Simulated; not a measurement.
# H₃O+ (singlet): correlated methods under varied settings at scale of all distances = 2.436

What do other methods and options give for H₃O+ (singlet) at this geometry, and how long do they take?

The runs use an electronic-structure code, Gaussian basis; the settings change from run to run.

17 further runs of the same task are left out: 1 for a known fault of the program, 13 that didn't finish, 3 set aside as unsound or not needed. Runs told in other sessions of the task aren't counted.

### 1 The system

The geometry derives from a PBE0/def2-TZVP stationary point (not a proven minimum). All distances are scaled together.

4 atoms, charge 1, spin multiplicity 1.

Atoms are counted from 1 here; the program's logs count them from 0.

No contacts short enough for the rule that draws bonds.

Coordinates:

```xyz
4
charge 1, multiplicity 1
O     0.0004   -0.0003   -0.1021
H     2.2924    0.0345    0.5488
H    -1.1779    1.9718    0.5310
H    -1.1205   -2.0022    0.5412
```

### 2 CCSD(T) on RHF/cc-pVDZ

in.yaml

```yaml
crystal:
  periodic: [false, false, false]
  atoms:
    - {symbol: O, position_ang: [0.000382, -0.000254, -0.102124]}
    - {symbol: H, position_ang: [2.292352, 0.034517, 0.548843]}
    - {symbol: H, position_ang: [-1.177915, 1.971751, 0.531048]}
    - {symbol: H, position_ang: [-1.120497, -2.002233, 0.541154]}
basis:
  gaussian: {orbitals: cc-pVDZ}
total_charge: 1
magnetization: {spin_polarized: false}
correlation: {method: ccsd_t, electrons: valence}
scf: {omitted_lower_state_checks: [cluster_reference]}
```

The run is started by

```
> dft run in.yaml --threads 1 --pin off --events-out ev --progress --plain --max-ram 2393MiB
```

Standard output:

```text
Functional definition: HF
  name "HF"
  cite "Fock, Z. Phys. 61, 126 (1930) doi:10.1007/BF01340294"
  parent pbe
  exchange = exact_x
  correlation = 0
these checks for a lower state are left out or cut short: cluster_reference
262 factors; integrals over basis functions are off by at most 1.2e-3 eV
mean field evaluation 1: about -2028.4891 eV, gradient 9.9e1 eV
mean field evaluation 2: about -2028.4891 eV, gradient 9.9e1 eV
mean field evaluation 4: about -2032.9474 eV, gradient 9.0e1 eV
mean field evaluation 8: about -2054.4751 eV, gradient 2.6e1 eV
mean field evaluation 16: about -2056.1134 eV, gradient 4.6e-2 eV
mean field evaluation 32: about -2056.2883 eV, gradient 1.6e-1 eV
mean field evaluation 64: about -2056.2895 eV, gradient 6.2e-2 eV
mean field evaluation 96: about -2052.9480 eV, gradient 1.1e-6 eV
mean field evaluation 128: about -2051.4282 eV, gradient 1.2e1 eV
mean field evaluation 160: about -2054.8480 eV, gradient 4.5e-1 eV
mean field evaluation 192: about -2052.2988 eV, gradient 4.0e1 eV
mean field -2056.28966557 eV, -75.5672514066 hartree, gradient 2.1e-6 eV, S^2 0.000000; 17 other end points of the search recorded, 0 dependent functions left out; unrestricted orbitals would lower it
1 core orbitals not correlated: weight in the atoms' cores, before any rotation towards them, 1.000 or more for the frozen orbitals, at most 0.000 for the correlated occupied ones
reference -2056.28966557 eV, -75.5672514066 hartree; 4, 4 occupied and 24, 24 virtual orbitals, 262 factors
second order -7.82500371 eV of doubles, -0.00000000 eV of singles
cycle   1  -7.02121006 eV  change   -7.5e-1 eV  update   1.9e-1
cycle   2  -7.70431291 eV  change   -6.8e-1 eV  update   1.2e-1
cycle   3  -8.01020475 eV  change   -3.1e-1 eV  update   1.1e-1
cycle   4  -8.28537514 eV  change   -2.8e-1 eV  update   1.0e-1
cycle   5  -8.49138087 eV  change   -2.1e-1 eV  update   1.0e-1
cycle   6  -8.68111201 eV  change   -1.9e-1 eV  update   9.5e-2
cycle   7  -8.84936894 eV  change   -1.7e-1 eV  update   9.2e-2
cycle   8  -9.00747083 eV  change   -1.6e-1 eV  update   8.8e-2
cycle   9  -9.15443173 eV  change   -1.5e-1 eV  update   8.5e-2
cycle  10  -9.29324247 eV  change   -1.4e-1 eV  update   8.1e-2
cycle  11  -9.42366780 eV  change   -1.3e-1 eV  update   7.8e-2
cycle  12  -9.54661578 eV  change   -1.2e-1 eV  update   7.5e-2
cycle  13  -9.66204902 eV  change   -1.2e-1 eV  update   7.2e-2
cycle  14  -9.77030651 eV  change   -1.1e-1 eV  update   6.9e-2
cycle  15  -9.87144128 eV  change   -1.0e-1 eV  update   6.6e-2
cycle  16  -9.96565053 eV  change   -9.4e-2 eV  update   6.3e-2
cycle  17  -10.05305247 eV  change   -8.7e-2 eV  update   6.0e-2
cycle  18  -10.13383438 eV  change   -8.1e-2 eV  update   5.7e-2
cycle  19  -10.20817395 eV  change   -7.4e-2 eV  update   5.4e-2
cycle  20  -10.27629234 eV  change   -6.8e-2 eV  update   5.1e-2
cycle  21  -10.81359498 eV  change   -5.4e-1 eV  update   4.8e-2
cycle  22  -10.84025368 eV  change   -2.7e-2 eV  update   4.0e-2
cycle  23  -10.54432423 eV  change    3.0e-1 eV  update   4.7e-2
cycle  24  -10.67831577 eV  change   -1.3e-1 eV  update   3.7e-2
cycle  25  -10.74574517 eV  change   -6.7e-2 eV  update   2.5e-2
cycle  26  -10.82589292 eV  change   -8.0e-2 eV  update   1.0e-2
cycle  27  -10.83357512 eV  change   -7.7e-3 eV  update   1.0e-2
cycle  28  -10.82732203 eV  change    6.3e-3 eV  update   9.3e-3
cycle  29  -10.81511332 eV  change    1.2e-2 eV  update   5.9e-3
cycle  30  -10.81273557 eV  change    2.4e-3 eV  update   1.6e-3
cycle  31  -10.81276344 eV  change   -2.8e-5 eV  update   6.9e-4
cycle  32  -10.81251315 eV  change    2.5e-4 eV  update   4.0e-4
cycle  33  -10.81308290 eV  change   -5.7e-4 eV  update   2.4e-4
cycle  34  -10.81388425 eV  change   -8.0e-4 eV  update   1.6e-4
cycle  35  -10.81399592 eV  change   -1.1e-4 eV  update   8.5e-5
cycle  36  -10.81387352 eV  change    1.2e-4 eV  update   6.3e-5
cycle  37  -10.81373135 eV  change    1.4e-4 eV  update   3.6e-5
cycle  38  -10.81362326 eV  change    1.1e-4 eV  update   2.1e-5
cycle  39  -10.81357967 eV  change    4.4e-5 eV  update   1.4e-5
cycle  40  -10.81356629 eV  change    1.3e-5 eV  update   8.1e-6
cycle  41  -10.81355980 eV  change    6.5e-6 eV  update   4.3e-6
cycle  42  -10.81355813 eV  change    1.7e-6 eV  update   2.4e-6
cycle  43  -10.81355934 eV  change   -1.2e-6 eV  update   1.5e-6
cycle  44  -10.81356177 eV  change   -2.4e-6 eV  update   1.2e-6
cycle  45  -10.81356539 eV  change   -3.6e-6 eV  update   7.6e-7
cycle  46  -10.81356795 eV  change   -2.6e-6 eV  update   3.7e-7
perturbative correction -4.62662196 eV, -0.1700252208 hartree
WARN: the results are in doubt because among natural orbitals full CI differs from the method by +1.569 eV
Total energy: -2071.72985548 eV, -76.1346679199 hartree
In doubt: among natural orbitals full CI differs from the method by +1.569 eV
Checks for a lower state left out: cluster_reference
```

Run time: 0.63 s. Hardware: 1 thread of Arm Neoverse V1, shared host.

From the report: correlation -15.4402 eV; T1 0.331; largest double amplitude 0.65. The program marks this result as in doubt; its last lines say why.

### 3 CCSD(T) on UHF/6-31G*

in.yaml: that of step 2 with these lines changed.

```diff
@@ -8,6 +8,6 @@
 basis:
-  gaussian: {orbitals: cc-pVDZ}
+  gaussian: {orbitals: "6-31G*"}
 total_charge: 1
-magnetization: {spin_polarized: false}
-correlation: {method: ccsd_t, electrons: valence}
-scf: {omitted_lower_state_checks: [cluster_reference]}
+magnetization: {spin_polarized: true, initial_magnetization: 0}
+correlation: {method: ccsd_t, electrons: all, diis_vectors: 4}
+accuracy: high
```

Launched as before.

Standard output:

```text
Functional definition: HF
  name "HF"
  cite "Fock, Z. Phys. 61, 126 (1930) doi:10.1007/BF01340294"
  parent pbe
  exchange = exact_x
  correlation = 0
366 factors; integrals over basis functions are off by at most 3.8e-9 eV
mean field evaluation 1: about -2028.0456 eV, gradient 7.1e1 eV
mean field evaluation 2: about -2028.0433 eV, gradient 7.1e1 eV
mean field evaluation 4: about -2031.9343 eV, gradient 6.5e1 eV
mean field evaluation 8: about -2049.3546 eV, gradient 3.6e1 eV
mean field evaluation 16: about -2062.3289 eV, gradient 2.5e0 eV
mean field evaluation 32: about -2062.8304 eV, gradient 2.7e0 eV
mean field evaluation 64: about -2055.7516 eV, gradient 9.1e-1 eV
mean field evaluation 96: about -2064.2692 eV, gradient 1.1e-2 eV
mean field evaluation 128: about -2062.1482 eV, gradient 1.9e-2 eV
mean field evaluation 160: about -2061.2037 eV, gradient 1.3e-8 eV
mean field evaluation 192: about -2063.3184 eV, gradient 9.4e0 eV
mean field evaluation 224: about -2059.5864 eV, gradient 6.9e0 eV
mean field evaluation 256: about -2062.2764 eV, gradient 6.7e-1 eV
mean field evaluation 288: about -2062.3396 eV, gradient 2.2e0 eV
mean field evaluation 320: about -2061.9867 eV, gradient 1.5e-1 eV
mean field evaluation 352: about -2061.9942 eV, gradient 5.1e-2 eV
mean field evaluation 384: about -2061.9952 eV, gradient 7.0e-2 eV
mean field evaluation 416: about -2054.7979 eV, gradient 1.1e0 eV
mean field evaluation 448: about -2062.1283 eV, gradient 1.8e-1 eV
mean field evaluation 480: about -2062.2270 eV, gradient 4.6e-1 eV
mean field evaluation 512: about -2062.3073 eV, gradient 4.8e-1 eV
mean field evaluation 544: about -2062.3728 eV, gradient 2.4e0 eV
mean field evaluation 576: about -2061.6499 eV, gradient 3.6e0 eV
mean field evaluation 608: about -2062.4524 eV, gradient 2.7e0 eV
mean field evaluation 640: about -2062.3251 eV, gradient 1.2e0 eV
mean field evaluation 672: about -2055.7892 eV, gradient 2.7e-2 eV
mean field -2064.26046628 eV, -75.8601729299 hartree, gradient 1.4e-8 eV, S^2 2.735057; 17 other end points of the search recorded, 0 dependent functions left out
determinant -2064.26046628 eV, -75.8601729299 hartree, with singles and doubles -2067.26796361 eV, -75.9706964180 hartree
determinant -2062.15560840 eV, -75.7828208296 hartree, with singles and doubles -2065.43527707 eV, -75.9033464300 hartree
determinant -2062.14812950 eV, -75.7825459849 hartree, with singles and doubles -2065.49791488 eV, -75.9056483269 hartree
determinant -2062.02057068 eV, -75.7778582849 hartree, with singles and doubles -2065.35596961 eV, -75.9004319347 hartree
determinant -2061.20372435 eV, -75.7478397357 hartree, with singles and doubles -2064.88242360 eV, -75.8830294399 hartree
determinant -2055.78789803 eV, -75.5488117894 hartree, with singles and doubles -2065.24959939 eV, -75.8965229013 hartree
reference -2064.26046628 eV, -75.8601729299 hartree; 5, 5 occupied and 16, 16 virtual orbitals, 366 factors
second order -2.17885307 eV of doubles, -0.00000000 eV of singles
cycle   1  -3.01282949 eV  change   -5.3e-3 eV  update   9.2e-3
cycle   2  -3.04155111 eV  change   -2.9e-2 eV  update   8.6e-3
cycle   3  -3.05772620 eV  change   -1.6e-2 eV  update   6.0e-3
cycle   4  -3.07702368 eV  change   -1.9e-2 eV  update   4.7e-3
cycle   5  -3.09736587 eV  change   -2.0e-2 eV  update   3.3e-3
cycle   6  -3.10083486 eV  change   -3.5e-3 eV  update   1.9e-3
cycle   7  -3.10012372 eV  change    7.1e-4 eV  update   1.4e-3
cycle   8  -3.10233593 eV  change   -2.2e-3 eV  update   9.2e-4
cycle   9  -3.10281649 eV  change   -4.8e-4 eV  update   5.1e-4
cycle  10  -3.10316072 eV  change   -3.4e-4 eV  update   2.8e-4
cycle  11  -3.10259048 eV  change    5.7e-4 eV  update   2.3e-4
cycle  12  -3.10175923 eV  change    8.3e-4 eV  update   1.4e-4
cycle  13  -3.10138316 eV  change    3.8e-4 eV  update   6.2e-5
cycle  14  -3.10136852 eV  change    1.5e-5 eV  update   2.5e-5
cycle  15  -3.10133901 eV  change    3.0e-5 eV  update   2.0e-5
cycle  16  -3.10132880 eV  change    1.0e-5 eV  update   1.3e-5
cycle  17  -3.10130815 eV  change    2.1e-5 eV  update   6.7e-6
cycle  18  -3.10129841 eV  change    9.7e-6 eV  update   4.2e-6
cycle  19  -3.10130155 eV  change   -3.1e-6 eV  update   3.1e-6
cycle  20  -3.10131158 eV  change   -1.0e-5 eV  update   2.3e-6
cycle  21  -3.10131455 eV  change   -3.0e-6 eV  update   1.2e-6
cycle  22  -3.10131642 eV  change   -1.9e-6 eV  update   8.5e-7
cycle  23  -3.10131747 eV  change   -1.1e-6 eV  update   6.6e-7
cycle  24  -3.10131834 eV  change   -8.7e-7 eV  update   5.1e-7
cycle  25  -3.10131885 eV  change   -5.1e-7 eV  update   4.0e-7
cycle  26  -3.10131988 eV  change   -1.0e-6 eV  update   2.9e-7
cycle  27  -3.10131950 eV  change    3.8e-7 eV  update   2.1e-7
cycle  28  -3.10131937 eV  change    1.3e-7 eV  update   1.7e-7
cycle  29  -3.10131935 eV  change    1.9e-8 eV  update   1.5e-7
cycle  30  -3.10131921 eV  change    1.4e-7 eV  update   2.4e-7
cycle  31  -3.10131917 eV  change    3.7e-8 eV  update   1.8e-7
cycle  32  -3.10131924 eV  change   -6.5e-8 eV  update   1.3e-7
cycle  33  -3.10131947 eV  change   -2.4e-7 eV  update   1.0e-7
cycle  34  -3.10131961 eV  change   -1.4e-7 eV  update   8.2e-8
cycle  35  -3.10131980 eV  change   -1.9e-7 eV  update   6.5e-8
cycle  36  -3.10131988 eV  change   -8.3e-8 eV  update   4.9e-8
cycle  37  -3.10132002 eV  change   -1.4e-7 eV  update   3.7e-8
cycle  38  -3.10132004 eV  change   -1.3e-8 eV  update   1.8e-8
cycle  39  -3.10132006 eV  change   -2.0e-8 eV  update   8.6e-9
cycle  40  -3.10132006 eV  change  -2.7e-10 eV  update   5.8e-9
cycle  41  -3.10132006 eV  change   -4.9e-9 eV  update   4.6e-9
cycle  42  -3.10132007 eV  change   -2.8e-9 eV  update   3.3e-9
cycle  43  -3.10132007 eV  change   -3.1e-9 eV  update   2.5e-9
cycle  44  -3.10132007 eV  change   -3.4e-9 eV  update   2.0e-9
cycle  45  -3.10132008 eV  change   -3.6e-9 eV  update   1.6e-9
cycle  46  -3.10132008 eV  change   -3.5e-9 eV  update   1.3e-9
cycle  47  -3.10132008 eV  change   -2.6e-9 eV  update  9.7e-10
cycle  48  -3.10132008 eV  change   -2.1e-9 eV  update  7.0e-10
cycle  49  -3.10132009 eV  change   -2.1e-9 eV  update  5.5e-10
cycle  50  -3.10132009 eV  change  -4.9e-10 eV  update  2.9e-10
cycle  51  -3.10132009 eV  change  -5.8e-10 eV  update  2.0e-10
perturbative correction -0.12104101 eV, -0.0044481750 hartree
WARN: the results are in doubt because among natural orbitals full CI differs from the method by -0.152 eV
Total energy: -2067.48282738 eV, -75.9785925159 hartree
In doubt: among natural orbitals full CI differs from the method by -0.152 eV
```

It took 1.9 s on 1 thread of Arm Neoverse V1, shared host.

From the report: ⟨S²⟩ of the determinant 2.735 (pure singlet: 0.00); correlation -3.2224 eV; T1 0.095; largest double amplitude 0.11. The determinant of CCSD(T) (⟨S²⟩ 2.74) is far from a pure spin state, so its energy mixes those of several spin states; high orders of coupled cluster remove much of that, low ones don't. The program marks this result as in doubt; its last lines say why.

### 4 NEVPT2(2,2)/6-31G

in.yaml: that of step 3 with these lines changed.

```diff
@@ -8,6 +8,4 @@
 basis:
-  gaussian: {orbitals: "6-31G*"}
+  gaussian: {orbitals: 6-31G}
 total_charge: 1
-magnetization: {spin_polarized: true, initial_magnetization: 0}
-correlation: {method: ccsd_t, electrons: all, diis_vectors: 4}
-accuracy: high
+correlation: {method: sc_nevpt2, electrons: valence, active_space: {window: {electrons: 2, orbitals: 2}, states: [{multiplicity: 1, weights: [1, 1, 1]}, {multiplicity: 3, weights: [1]}], root: 0}}
```

Launched as before.

Standard output:

```text
Functional definition: HF
  name "HF"
  cite "Fock, Z. Phys. 61, 126 (1930) doi:10.1007/BF01340294"
  parent pbe
  exchange = exact_x
  correlation = 0
255 factors; integrals over basis functions are off by at most 4.9e-8 eV
mean field evaluation 1: about -2028.0422 eV, gradient 9.9e1 eV
mean field evaluation 2: about -2028.0588 eV, gradient 9.9e1 eV
mean field evaluation 4: about -2031.6081 eV, gradient 9.2e1 eV
mean field evaluation 8: about -2048.7658 eV, gradient 5.4e1 eV
mean field evaluation 16: about -2055.9208 eV, gradient 1.2e-1 eV
mean field evaluation 32: about -2055.9214 eV, gradient 2.9e-6 eV
mean field evaluation 64: about -2052.4598 eV, gradient 1.3e-6 eV
mean field evaluation 96: about -2055.9155 eV, gradient 6.5e-1 eV
mean field evaluation 128: about -2052.2023 eV, gradient 5.6e0 eV
mean field evaluation 160: about -2049.1906 eV, gradient 5.2e1 eV
mean field evaluation 192: about -2055.9214 eV, gradient 4.4e-4 eV
mean field -2055.92136163 eV, -75.5537164864 hartree, gradient 1.3e-6 eV, S^2 0.000000; 15 other end points of the search recorded, 0 dependent functions left out; unrestricted orbitals would lower it
reference -2055.92136163 eV, -75.5537164864 hartree; 5, 5 occupied and 10, 10 virtual orbitals, 255 factors
state -2056.18087048 eV, -75.5632532608 hartree
state -2056.08188093 eV, -75.5596154619 hartree
state -2053.75182194 eV, -75.4739873733 hartree
state -2056.18087048 eV, -75.5632532608 hartree; corrected -2061.70794977 eV, -75.7663696781 hartree
state -2056.08188093 eV, -75.5596154619 hartree; corrected -2060.98105188 eV, -75.7396566735 hartree
state -2053.75182194 eV, -75.4739873733 hartree; corrected -2058.84525372 eV, -75.6611675387 hartree
state -2057.95209160 eV, -75.6283444362 hartree
state -2057.95209160 eV, -75.6283444362 hartree; corrected -2062.80772529 eV, -75.8067856831 hartree
state -2056.62138951 eV, -75.5794420364 hartree
state -2053.97156037 eV, -75.4820626116 hartree
state -2052.00142342 eV, -75.4096614140 hartree
state -2056.62138951 eV, -75.5794420364 hartree; corrected -2062.87576284 eV, -75.8092860170 hartree
state -2053.97156037 eV, -75.4820626116 hartree; corrected -2062.65466122 eV, -75.8011606824 hartree
state -2052.00142342 eV, -75.4096614140 hartree; corrected -2058.01421053 eV, -75.6306272648 hartree
state -2058.35267288 eV, -75.6430655269 hartree
state -2058.35267288 eV, -75.6430655269 hartree; corrected -2061.54716532 eV, -75.7604609588 hartree
state -2056.18087048 eV, -75.5632532608 hartree; corrected -2061.70794977 eV, -75.7663696781 hartree
state -2056.08188093 eV, -75.5596154619 hartree; corrected -2060.98105188 eV, -75.7396566735 hartree
state -2053.75182194 eV, -75.4739873733 hartree; corrected -2058.84525372 eV, -75.6611675387 hartree
state -2057.95209160 eV, -75.6283444362 hartree; corrected -2062.80772529 eV, -75.8067856831 hartree
state -2055.96023387 eV, -75.5551450148 hartree
state -2055.86329746 eV, -75.5515826676 hartree
state -2053.69329545 eV, -75.4718365645 hartree
state -2055.96023387 eV, -75.5551450148 hartree; corrected -2061.87621204 eV, -75.7725532026 hartree
state -2055.86329746 eV, -75.5515826676 hartree; corrected -2061.25701449 eV, -75.7497981123 hartree
state -2053.69329545 eV, -75.4718365645 hartree; corrected -2059.62675217 eV, -75.6898870771 hartree
state -2057.91084939 eV, -75.6268288131 hartree
state -2057.91084939 eV, -75.6268288131 hartree; corrected -2063.34571096 eV, -75.8265562918 hartree
state -2055.96023387 eV, -75.5551450148 hartree; corrected -2061.87621204 eV, -75.7725532026 hartree
state -2055.86329746 eV, -75.5515826676 hartree; corrected -2061.25701449 eV, -75.7497981123 hartree
state -2053.69329545 eV, -75.4718365645 hartree; corrected -2059.62675217 eV, -75.6898870771 hartree
state -2057.91084939 eV, -75.6268288131 hartree; corrected -2063.34571096 eV, -75.8265562918 hartree
WARN: the results are in doubt because another end's mean lies 0.135 eV lower, and its corrected mean 0.441 eV higher
Total energy: -2061.87621204 eV, -75.7725532026 hartree
In doubt: another end's mean lies 0.135 eV lower, and its corrected mean 0.441 eV higher
```

It took 0.9 s on 1 thread of Arm Neoverse V1, shared host.

From the report: 4 determinants; active occupations (of the averaged states) 1.00, 1.00. Mind the lines of doubt at the end of the log.

### 5 All runs side by side

 † marks a result that the program doubts.

```
                                          level  correlated  functions  energy (eV)    time
                       CCSD(T) on RHF/cc-pVDZ †     valence         29   -2071.7299  0.63 s
                        CCSD(T) on UHF/6-31G* †         all         21   -2067.4828   1.9 s
NEVPT2(2,2)/6-31G (lowest root of an average) †     valence         15   -2061.8762   0.9 s
```

### 6 Outcome

| quantity | value |
| --- | --- |
| runs | 3 |
| quickest | CCSD(T) on RHF/cc-pVDZ †, 0.63 s |
| slowest | CCSD(T) on UHF/6-31G* †, 1.9 s |

Total energies in different bases, with other cores or another treatment of relativity can't be set against each other. CCSD(T) on UHF/6-31G* † took 3 times as long as CCSD(T) on RHF/cc-pVDZ †; the jobs differ in more than the method.
